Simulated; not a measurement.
**B₂+ (doublet): correlated methods under varied settings at distance B1–B2 = 3.089 Å**

What do other methods and options give for B₂+ (doublet) at this geometry, and how long do they take?

The runs use an electronic-structure code, Gaussian basis; the settings change from run to run.

16 further runs of the same task are left out: 13 that didn't finish, 3 set aside as unsound or not needed. Runs told in other sessions of the task aren't counted.

### 1 The geometry

The geometry derives from a PBE0/def2-TZVP stationary point (not a proven minimum). One bond is set to the value named and the two fragments are kept rigid.

2 atoms, charge 1, spin multiplicity 2.

Atoms are counted from 1 here; the program's logs count them from 0.

No contacts short enough for the rule that draws bonds.

### 2 CCSD(T) on ROHF/cc-pVTZ

in.yaml

```yaml
crystal:
  periodic: [false, false, false]
  atoms:
    - {symbol: B, position_ang: [0.000000, 0.000000, 0.000000]}
    - {symbol: B, position_ang: [0.000000, 0.000000, 3.089000]}
basis:
  gaussian: {orbitals: cc-pVTZ}
total_charge: 1
magnetization: {spin_polarized: false, initial_magnetization: 1}
hamiltonian: {pseudopotentials: {relativity: none}}
correlation: {method: ccsd_t, electrons: all}
accuracy: high
scf: {omitted_lower_state_checks: [cluster_reference]}
```

Run with:

```sh
dft run in.yaml --threads 1 --pin off --events-out ev --progress --plain --max-ram 2393MiB
```

Output:

```text
Functional definition: HF
  name "HF"
  cite "Fock, Z. Phys. 61, 126 (1930) doi:10.1007/BF01340294"
  parent pbe
  exchange = exact_x
  correlation = 0
these checks for a lower state are left out or cut short: cluster_reference
808 factors; integrals over basis functions are off by at most 2.2e-9 eV
mean field evaluation 1: about -1327.9164 eV, gradient 2.2e0 eV
mean field evaluation 2: about -1327.9165 eV, gradient 2.2e0 eV
mean field evaluation 4: about -1327.9891 eV, gradient 2.7e-1 eV
mean field evaluation 8: about -1327.9898 eV, gradient 3.4e-8 eV
mean field evaluation 16: about -1327.0107 eV, gradient 5.2e-4 eV
mean field evaluation 32: about -1327.9873 eV, gradient 3.1e-1 eV
mean field evaluation 64: about -1327.0106 eV, gradient 6.7e-2 eV
mean field -1327.98979610 eV, -48.8027248628 hartree, gradient 6.9e-8 eV, S^2 0.750000; 10 other end points of the search recorded, 0 dependent functions left out
reference -1327.98979610 eV, -48.8027248628 hartree; 5, 4 occupied and 55, 56 virtual orbitals, 808 factors
second order -2.85323154 eV of doubles, -0.07926213 eV of singles
cycle   1  -3.42567228 eV  change   -7.3e-1 eV  update   9.3e-2
cycle   2  -3.73642183 eV  change   -3.1e-1 eV  update   5.0e-2
cycle   3  -4.08788174 eV  change   -3.5e-1 eV  update   2.9e-2
cycle   4  -4.08868670 eV  change   -8.0e-4 eV  update   4.6e-3
cycle   5  -4.09154651 eV  change   -2.9e-3 eV  update   1.7e-3
cycle   6  -4.09305669 eV  change   -1.5e-3 eV  update   7.7e-4
cycle   7  -4.09148459 eV  change    1.6e-3 eV  update   2.9e-4
cycle   8  -4.09193286 eV  change   -4.5e-4 eV  update   1.4e-4
cycle   9  -4.09232882 eV  change   -4.0e-4 eV  update   6.5e-5
cycle  10  -4.09199260 eV  change    3.4e-4 eV  update   2.6e-5
cycle  11  -4.09209258 eV  change   -1.0e-4 eV  update   1.1e-5
cycle  12  -4.09208804 eV  change    4.5e-6 eV  update   3.5e-6
cycle  13  -4.09208537 eV  change    2.7e-6 eV  update   1.5e-6
cycle  14  -4.09208495 eV  change    4.2e-7 eV  update   4.7e-7
cycle  15  -4.09208511 eV  change   -1.6e-7 eV  update   2.2e-7
cycle  16  -4.09208526 eV  change   -1.6e-7 eV  update   1.1e-7
cycle  17  -4.09208530 eV  change   -3.6e-8 eV  update   6.3e-8
cycle  18  -4.09208531 eV  change   -7.0e-9 eV  update   4.1e-8
cycle  19  -4.09208515 eV  change    1.5e-7 eV  update   8.1e-8
cycle  20  -4.09208504 eV  change    1.1e-7 eV  update   4.5e-8
cycle  21  -4.09208501 eV  change    3.0e-8 eV  update   1.4e-8
cycle  22  -4.09208501 eV  change    1.9e-9 eV  update   6.4e-9
cycle  23  -4.09208501 eV  change   -4.6e-9 eV  update   2.9e-9
cycle  24  -4.09208501 eV  change   -3.6e-9 eV  update   1.3e-9
cycle  25  -4.09208501 eV  change  -4.4e-10 eV  update  5.2e-10
perturbative correction -0.10472418 eV, -0.0038485426 hartree
WARN: these amplitudes may be one of several solutions (largest doubles amplitude 0.09, level shift 2.16 eV)
Total energy: -1332.18660529 eV, -48.9569547560 hartree
Checks for a lower state left out: cluster_reference
```

Run time: 3.2 s. Hardware: 1 thread of Arm Neoverse V1, shared host; peak memory 0.27 GiB.

From the report: correlation -4.1968 eV; T1 0.025; largest double amplitude 0.09. The report flags that the cluster equations may have other roots.

### 3 CCSDT(Q)/B on UHF/6-31G*

in.yaml

```yaml
crystal:
  periodic: [false, false, false]
  atoms:
    - {symbol: B, position_ang: [0.000000, 0.000000, 0.000000]}
    - {symbol: B, position_ang: [0.000000, 0.000000, 3.089000]}
basis:
  gaussian: {orbitals: "6-31G*"}
total_charge: 1
magnetization: {spin_polarized: true, initial_magnetization: 1}
correlation: {method: ccsdt_q_b, electrons: all}
scf: {omitted_lower_state_checks: [cluster_reference]}
```

The command is unchanged.

Output:

```text
Functional definition: HF
  name "HF"
  cite "Fock, Z. Phys. 61, 126 (1930) doi:10.1007/BF01340294"
  parent pbe
  exchange = exact_x
  correlation = 0
these checks for a lower state are left out or cut short: cluster_reference
469 factors; integrals over basis functions are off by at most 9.0e-8 eV
mean field evaluation 1: about -1327.6869 eV, gradient 3.5e0 eV
mean field evaluation 2: about -1327.6874 eV, gradient 3.5e0 eV
mean field evaluation 4: about -1327.9293 eV, gradient 1.0e0 eV
mean field evaluation 8: about -1328.0022 eV, gradient 1.6e-4 eV
mean field evaluation 16: about -1327.9619 eV, gradient 5.3e-1 eV
mean field -1328.00218881 eV, -48.8031802866 hartree, gradient 2.8e-6 eV, S^2 0.853663; 4 other end points of the search recorded, 0 dependent functions left out
reference -1328.00218881 eV, -48.8031802866 hartree; 5, 4 occupied and 25, 26 virtual orbitals, 469 factors
second order -2.12063178 eV of doubles, -0.00000000 eV of singles
cycle   1  -2.67145570 eV  change   -6.4e-1 eV  update   9.3e-2
cycle   2  -3.33579096 eV  change   -6.6e-1 eV  update   5.7e-2
cycle   3  -3.40861979 eV  change   -7.3e-2 eV  update   2.0e-2
cycle   4  -3.43948292 eV  change   -3.1e-2 eV  update   9.4e-3
cycle   5  -3.44713042 eV  change   -7.6e-3 eV  update   4.2e-3
cycle   6  -3.44191715 eV  change    5.2e-3 eV  update   1.4e-3
cycle   7  -3.44385328 eV  change   -1.9e-3 eV  update   7.4e-4
cycle   8  -3.44534634 eV  change   -1.5e-3 eV  update   4.3e-4
cycle   9  -3.44449435 eV  change    8.5e-4 eV  update   2.1e-4
cycle  10  -3.44445532 eV  change    3.9e-5 eV  update   8.9e-5
cycle  11  -3.44442653 eV  change    2.9e-5 eV  update   4.3e-5
cycle  12  -3.44447986 eV  change   -5.3e-5 eV  update   2.0e-5
cycle  13  -3.44447526 eV  change    4.6e-6 eV  update   8.8e-6
cycle  14  -3.44446591 eV  change    9.3e-6 eV  update   4.1e-6
cycle  15  -3.44446840 eV  change   -2.5e-6 eV  update   2.1e-6
cycle  16  -3.44447025 eV  change   -1.8e-6 eV  update   1.2e-6
cycle  17  -3.44447111 eV  change   -8.6e-7 eV  update   6.8e-7
perturbative correction -0.00178745 eV, -0.0000656875 hartree
WARN: these amplitudes may be one of several solutions (largest doubles amplitude 0.10, level shift 1.05 eV)
Total energy: -1331.44844737 eV, -48.9298279526 hartree
Checks for a lower state left out: cluster_reference
```

It took 6 s on 1 thread of Arm Neoverse V1, shared host.

From the report: ⟨S²⟩ of the determinant 0.854 (pure doublet: 0.75); correlation -3.4463 eV; T1 0.033; largest double amplitude 0.10. The report flags that the cluster equations may have other roots.

### 4 CISD/cc-pVTZ

in.yaml

```yaml
crystal:
  periodic: [false, false, false]
  atoms:
    - {symbol: B, position_ang: [0.000000, 0.000000, 0.000000]}
    - {symbol: B, position_ang: [0.000000, 0.000000, 3.089000]}
basis:
  gaussian: {orbitals: cc-pVTZ, point_charges: [{charge: 0.50, position_ang: [4.695, -0.006, -0.471]}]}
total_charge: 1
magnetization: {spin_polarized: false, initial_magnetization: 1}
correlation: {active_space: {ras: {orbitals: [2, 1, 55], electrons: 5, max_holes: 2, max_particles: 2}, fixed_orbitals: true}}
```

Launched as before.

Output:

```text
Functional definition: HF
  name "HF"
  cite "Fock, Z. Phys. 61, 126 (1930) doi:10.1007/BF01340294"
  parent pbe
  exchange = exact_x
  correlation = 0
352 factors; integrals over basis functions are off by at most 7.7e-4 eV
mean field evaluation 1: about -1326.5536 eV, gradient 2.3e0 eV
mean field evaluation 2: about -1326.5538 eV, gradient 2.3e0 eV
mean field evaluation 4: about -1326.6299 eV, gradient 3.4e-1 eV
mean field evaluation 8: about -1326.6349 eV, gradient 6.2e-2 eV
mean field evaluation 16: about -1326.6345 eV, gradient 1.0e-1 eV
mean field evaluation 32: about -1325.7010 eV, gradient 5.6e0 eV
mean field evaluation 64: about -1325.8869 eV, gradient 5.6e-1 eV
mean field -1326.63502423 eV, -48.7529379150 hartree, gradient 3.1e-6 eV, S^2 0.750000; 14 other end points of the search recorded, 0 dependent functions left out
reference -1326.63502423 eV, -48.7529379150 hartree; 5, 4 occupied and 55, 56 virtual orbitals, 352 factors
state -1330.11421527 eV, -48.8807958275 hartree
Total energy: -1330.11421527 eV, -48.8807958275 hartree
```

Wall time 2.5 s (1 thread of Arm Neoverse V1, shared host).

From the report: 33,718 determinants.

### 5 CASCI(3,2)/6-31G

in.yaml

```yaml
crystal:
  periodic: [false, false, false]
  atoms:
    - {symbol: B, position_ang: [0.000000, 0.000000, 0.000000]}
    - {symbol: B, position_ang: [0.000000, 0.000000, 3.089000]}
basis:
  gaussian: {orbitals: 6-31G, fitting: {mean_field: def2-universal-jkfit}}
total_charge: 1
magnetization: {spin_polarized: false, initial_magnetization: 1}
hamiltonian: {pseudopotentials: {relativity: scalar}}
correlation: {active_space: {window: {electrons: 3, orbitals: 2}, fixed_orbitals: true}}
scf: {lower_state_search: full}
output: {forces: true}
```

Launched as before.

Output:

```text
Functional definition: HF
  name "HF"
  cite "Fock, Z. Phys. 61, 126 (1930) doi:10.1007/BF01340294"
  parent pbe
  exchange = exact_x
  correlation = 0
150 factors; integrals over basis functions are off by at most 5.1e-3 eV
mean field evaluation 1: about -1328.0393 eV, gradient 2.2e0 eV
mean field evaluation 2: about -1328.0822 eV, gradient 4.3e-1 eV
mean field evaluation 4: about -1328.0838 eV, gradient 1.2e-4 eV
mean field evaluation 8: about -1328.0407 eV, gradient 4.2e-1 eV
mean field evaluation 16: about -1327.5611 eV, gradient 1.5e0 eV
mean field evaluation 32: about -1328.0329 eV, gradient 2.2e0 eV
mean field evaluation 64: about -1328.0790 eV, gradient 6.7e-1 eV
mean field -1328.08378530 eV, -48.8061789024 hartree, gradient 7.2e-7 eV, S^2 0.750000; 9 other end points of the search recorded, 0 dependent functions left out
reference -1328.08378530 eV, -48.8061789024 hartree; 5, 4 occupied and 13, 14 virtual orbitals, 150 factors
state -1328.08378530 eV, -48.8061789024 hartree
the calculation of the forces begins
Total energy: -1328.08378530 eV, -48.8061789024 hartree
Relativity: scalar
Atom 0 at     0.000000     0.000000     0.000000 Å, force     0.000000    -0.000000     0.676780 eV/Å
Atom 1 at     0.000000     0.000000     3.089000 Å, force    -0.000000     0.000000    -0.676780 eV/Å
Dipole moment:     0.000000    -0.000000     0.000000 e Å
```

Wall time 0.15 s (1 thread of Arm Neoverse V1, shared host).

From the report: 1 determinant; active occupations 2.00, 1.00. With so small a space the active step adds no correlation: the energy is the mean field's.

### 6 BCCD on ROHF/def2-SVP

in.yaml

```yaml
crystal:
  periodic: [false, false, false]
  atoms:
    - {symbol: B, position_ang: [0.000000, 0.000000, 0.000000]}
    - {symbol: B, position_ang: [0.000000, 0.000000, 3.089000]}
basis:
  gaussian: {orbitals: def2-SVP, point_charges: [{charge: -1.00, position_ang: [4.586, -0.668, -0.128]}]}
total_charge: 1
magnetization: {spin_polarized: false, initial_magnetization: 1}
correlation: {method: bccd, electrons: outside_noble_gas}
scf: {lower_state_search: full}
output: {forces: true}
```

Same command.

Output:

```text
Functional definition: HF
  name "HF"
  cite "Fock, Z. Phys. 61, 126 (1930) doi:10.1007/BF01340294"
  parent pbe
  exchange = exact_x
  correlation = 0
288 factors; integrals over basis functions are off by at most 6.7e-4 eV
mean field evaluation 1: about -1328.9916 eV, gradient 2.4e0 eV
mean field evaluation 2: about -1328.9920 eV, gradient 2.4e0 eV
mean field evaluation 4: about -1329.0629 eV, gradient 3.8e-1 eV
mean field evaluation 8: about -1329.0817 eV, gradient 8.2e-3 eV
mean field evaluation 16: about -1329.0622 eV, gradient 3.8e-1 eV
mean field evaluation 32: about -1329.0816 eV, gradient 3.6e-5 eV
mean field evaluation 64: about -1328.4297 eV, gradient 5.0e-1 eV
mean field evaluation 96: about -1315.7490 eV, gradient 2.1e1 eV
mean field evaluation 128: about -1329.0808 eV, gradient 1.8e-1 eV
mean field evaluation 160: about -1329.0816 eV, gradient 3.9e-2 eV
mean field evaluation 192: about -1328.3094 eV, gradient 2.1e0 eV
mean field evaluation 224: about -1326.9657 eV, gradient 2.9e0 eV
mean field evaluation 256: about -1320.2215 eV, gradient 1.1e-3 eV
mean field evaluation 288: about -1328.3077 eV, gradient 7.7e-3 eV
mean field evaluation 320: about -1326.6127 eV, gradient 3.9e0 eV
mean field evaluation 352: about -1329.0601 eV, gradient 6.8e-1 eV
mean field evaluation 384: about -1326.4826 eV, gradient 4.0e0 eV
mean field evaluation 416: about -1327.8923 eV, gradient 2.6e-1 eV
mean field -1329.08162380 eV, -48.8428487908 hartree, gradient 3.2e-6 eV, S^2 0.750000; 23 other end points of the search recorded, 0 dependent functions left out
mean field evaluation 448: about -1328.9874 eV, gradient 3.4e0 eV
mean field evaluation 480: about -1329.3315 eV, gradient 1.9e-1 eV
determinant -1329.08162380 eV, -48.8428487908 hartree, with singles and doubles -1332.50634926 eV, -48.9687051299 hartree
determinant -1328.36471666 eV, -48.8165029395 hartree, with singles and doubles -1331.68767226 eV, -48.9386193053 hartree
determinant -1328.30771381 eV, -48.8144081233 hartree, with singles and doubles -1331.62550825 eV, -48.9363348202 hartree
determinant -1327.30053437 eV, -48.7773949614 hartree, with singles and doubles -1330.80824495 eV, -48.9063009477 hartree
determinant -1327.19980359 eV, -48.7736931737 hartree, with singles and doubles -1330.68845686 eV, -48.9018988166 hartree
determinant -1326.39383615 eV, -48.7440744165 hartree, with singles and doubles -1330.11565450 eV, -48.8808487182 hartree
2 core orbitals not correlated: weight in the atoms' cores, before any rotation towards them, 1.000 or more for the frozen orbitals, at most 0.000 for the correlated occupied ones
reference -1329.08162380 eV, -48.8428487908 hartree; 3, 2 occupied and 23, 24 virtual orbitals, 288 factors
second order -2.05733738 eV of doubles, -0.07247867 eV of singles
cycle   1  -2.83708761 eV  change   -7.1e-1 eV  update   1.0e-1
cycle   2  -3.34704473 eV  change   -5.1e-1 eV  update   5.2e-2
cycle   3  -3.41031071 eV  change   -6.3e-2 eV  update   2.0e-2
cycle   4  -3.42109039 eV  change   -1.1e-2 eV  update   1.3e-2
cycle   5  -3.43525452 eV  change   -1.4e-2 eV  update   8.4e-3
cycle   6  -3.42451809 eV  change    1.1e-2 eV  update   3.7e-3
cycle   7  -3.42052667 eV  change    4.0e-3 eV  update   1.9e-3
cycle   8  -3.42308633 eV  change   -2.6e-3 eV  update   7.1e-4
cycle   9  -3.42282243 eV  change    2.6e-4 eV  update   3.1e-4
cycle  10  -3.42248562 eV  change    3.4e-4 eV  update   1.5e-4
cycle  11  -3.42240542 eV  change    8.0e-5 eV  update   9.1e-5
cycle  12  -3.42242851 eV  change   -2.3e-5 eV  update   6.3e-5
cycle  13  -3.42244101 eV  change   -1.2e-5 eV  update   4.5e-5
cycle  14  -3.42239860 eV  change    4.2e-5 eV  update   3.4e-5
cycle  15  -3.42239718 eV  change    1.4e-6 eV  update   2.1e-5
cycle  16  -3.42242551 eV  change   -2.8e-5 eV  update   1.4e-5
cycle  17  -3.42243752 eV  change   -1.2e-5 eV  update   8.3e-6
cycle  18  -3.42243859 eV  change   -1.1e-6 eV  update   6.3e-6
cycle  19  -3.42243244 eV  change    6.1e-6 eV  update   4.1e-6
cycle  20  -3.42243025 eV  change    2.2e-6 eV  update   2.1e-6
cycle  21  -3.42243183 eV  change   -1.6e-6 eV  update   1.1e-6
cycle  22  -3.42243323 eV  change   -1.4e-6 eV  update   5.7e-7
cycle  23  -3.42243358 eV  change   -3.5e-7 eV  update   3.0e-7
WARN: these amplitudes may be one of several solutions (largest doubles amplitude 0.09, level shift 0.06 eV)
the calculation of the forces begins
Total energy: -1332.50405738 eV, -48.9686209051 hartree
Atom 0 at     0.000000     0.000000     0.000000 Å, force     0.417431    -0.060803     0.731742 eV/Å
Atom 1 at     0.000000     0.000000     3.089000 Å, force     0.152899    -0.022271    -0.850649 eV/Å
Dipole moment:     0.113048    -0.016467    -0.297737 e Å
```

Wall time 1.8 s (1 thread of Arm Neoverse V1, shared host).

From the report: correlation -3.4224 eV; largest double amplitude 0.09. The report flags that the cluster equations may have other roots.

### 7 BCCD on ROHF/cc-pVTZ

in.yaml

```yaml
crystal:
  periodic: [false, false, false]
  atoms:
    - {symbol: B, position_ang: [0.000000, 0.000000, 0.000000]}
    - {symbol: B, position_ang: [0.000000, 0.000000, 3.089000]}
basis:
  gaussian: {orbitals: cc-pVTZ, fitting: {mean_field: def2-universal-jkfit}}
total_charge: 1
magnetization: {spin_polarized: false, initial_magnetization: 1}
correlation: {method: bccd, electrons: valence}
```

The command is unchanged.

Output:

```text
Functional definition: HF
  name "HF"
  cite "Fock, Z. Phys. 61, 126 (1930) doi:10.1007/BF01340294"
  parent pbe
  exchange = exact_x
  correlation = 0
150 factors; integrals over basis functions are off by at most 2.7e-1 eV
mean field evaluation 1: about -1327.9166 eV, gradient 2.2e0 eV
mean field evaluation 2: about -1327.9828 eV, gradient 7.7e-1 eV
mean field evaluation 4: about -1327.9897 eV, gradient 1.1e-3 eV
mean field evaluation 8: about -1327.9888 eV, gradient 2.7e-1 eV
mean field evaluation 16: about -1327.0482 eV, gradient 5.4e-1 eV
mean field evaluation 32: about -1327.9375 eV, gradient 5.0e-1 eV
mean field evaluation 64: about -1327.0073 eV, gradient 5.5e-1 eV
mean field evaluation 96: about -1326.9998 eV, gradient 9.5e-1 eV
mean field -1327.98971095 eV, -48.8027217338 hartree, gradient 1.4e-6 eV, S^2 0.750000; 12 other end points of the search recorded, 0 dependent functions left out
mean field evaluation 128: about -1328.0434 eV, gradient 1.3e0 eV
mean field evaluation 160: about -1327.0624 eV, gradient 8.8e-3 eV
determinant -1327.98971095 eV, -48.8027217338 hartree, with singles and doubles -1331.70939049 eV, -48.9394174353 hartree
determinant -1327.01019282 eV, -48.7667251062 hartree, with singles and doubles -1330.78926834 eV, -48.9056035701 hartree
determinant -1326.20522120 eV, -48.7371429449 hartree, with singles and doubles -1330.09221922 eV, -48.8799874873 hartree
determinant -1325.28120889 eV, -48.7031861189 hartree, with singles and doubles -1329.26508880 eV, -48.8495910052 hartree
2 core orbitals not correlated: weight in the atoms' cores, before any rotation towards them, 1.000 or more for the frozen orbitals, at most 0.000 for the correlated occupied ones
reference -1327.98971095 eV, -48.8027217338 hartree; 3, 2 occupied and 55, 56 virtual orbitals, 150 factors
second order -2.45857006 eV of doubles, -0.07899406 eV of singles
cycle   1  -3.06178729 eV  change   -7.6e-1 eV  update   9.5e-2
cycle   2  -3.37557561 eV  change   -3.1e-1 eV  update   5.1e-2
cycle   3  -3.72253601 eV  change   -3.5e-1 eV  update   2.9e-2
cycle   4  -3.71956921 eV  change    3.0e-3 eV  update   4.9e-3
cycle   5  -3.72337897 eV  change   -3.8e-3 eV  update   1.7e-3
cycle   6  -3.72403825 eV  change   -6.6e-4 eV  update   8.3e-4
cycle   7  -3.72194371 eV  change    2.1e-3 eV  update   3.2e-4
cycle   8  -3.72248289 eV  change   -5.4e-4 eV  update   1.6e-4
cycle   9  -3.72283684 eV  change   -3.5e-4 eV  update   7.2e-5
cycle  10  -3.72249612 eV  change    3.4e-4 eV  update   2.7e-5
cycle  11  -3.72260093 eV  change   -1.0e-4 eV  update   1.4e-5
cycle  12  -3.72259500 eV  change    5.9e-6 eV  update   4.1e-6
cycle  13  -3.72259047 eV  change    4.5e-6 eV  update   1.7e-6
cycle  14  -3.72259035 eV  change    1.2e-7 eV  update   5.6e-7
WARN: these amplitudes may be one of several solutions (largest doubles amplitude 0.08, level shift 2.16 eV)
Total energy: -1331.71230131 eV, -48.9395244060 hartree
```

Wall time 2.8 s (1 thread of Arm Neoverse V1, shared host).

From the report: correlation -3.7226 eV; largest double amplitude 0.08. The report flags that the cluster equations may have other roots.

### 8 The runs in one table

Where basis and cores are those of an earlier FCI/cc-pVTZ run (-1331.8229 eV), and the records show the same count of frozen orbitals and kind of state, the miss against it is given; a blank cell means that this couldn't be shown. † marks a result that the program doubts.

```tsv
level	correlated	functions	energy (eV)	from FCI (meV)	time
CCSD(T) on ROHF/cc-pVTZ †	all	60	-1332.1866		3.2 s
CCSDT(Q)/B on UHF/6-31G* †	all	30	-1331.4484		6 s
CISD/cc-pVTZ (beside a point charge)	outside noble gas	60	-1330.1142		2.5 s
CASCI(3,2)/6-31G (relativity set)		18	-1328.0838		0.15 s
BCCD on ROHF/def2-SVP (beside a point charge) †	outside noble gas	28	-1332.5041		1.8 s
BCCD on ROHF/cc-pVTZ †	valence	60	-1331.7123	110.6	2.8 s
```

### 9 Summary of results

```
quantity                                      value
    runs                                          6
quickest  CASCI(3,2)/6-31G (relativity set), 0.15 s
 slowest            CCSDT(Q)/B on UHF/6-31G* †, 6 s
```

What this shows: Total energies in different bases, with other cores or another treatment of relativity can't be set against each other. CCSDT(Q)/B on UHF/6-31G* † took 40 times as long as CASCI(3,2)/6-31G (relativity set); the jobs differ in more than the method.
